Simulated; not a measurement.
According to DFT-r²SCAN with PAW potentials, CdIn2Te4 in the tetragonal phase (I-4; Cd on 2a, In on 2b, In on 2d, Te on 8g) relaxes to a = 6.361 Å, c = 12.581 Å. Cd has 4 nearest neighbours from 2.85 Å (tetrahedral); In on 2b has 4 nearest neighbours from 2.82 Å (tetrahedral); In on 2d has 4 nearest neighbours from 2.82 Å (tetrahedral); Te has 3 nearest neighbours from 2.82 Å (trigonal pyramidal). Its formation energy from the elements is -0.51 eV/atom, with no fitted shifts.

It is gapped at this level: 1.35 eV (direct). The valence maximum lies at Γ and the conduction minimum at Γ. HSE06 on the same cell gives 1.66 eV. Gap from r²SCAN with spin–orbit coupling: 1.08 eV. The electron mass is 0.12, 0.12, 0.16 mₑ (principal values).

The bulk modulus is 25.4 GPa. Bader charges are Cd +0.59, In +0.82, Te -0.56 e.

Measured, for comparison: gap (eV) 1.26 [temperature not stated; as given in Sangtae Kim, Miso Lee, Changho Hong et al., Scientific Data (2020), doi:10.1038/s41597-020-00723-8] against 1.35 (1.08 with spin–orbit coupling); HSE06 1.66. The calculation is for a static lattice.

The first step of the workflow began from a Materials Project structure, measured or hypothetical; the Crystallography Open Database files this formula in space group No. 82, but the cells were not matched. Its standing as an ambient phase is unchecked. The cell was relaxed with r²SCAN under the symmetry of its start; its stability against distortions is not shown here. The references are the lowest solids computed at this level, not always the standard phases. Spin–orbit coupling is left out wherever it is not named.

Potentials: the later of the program's two PAW sets.
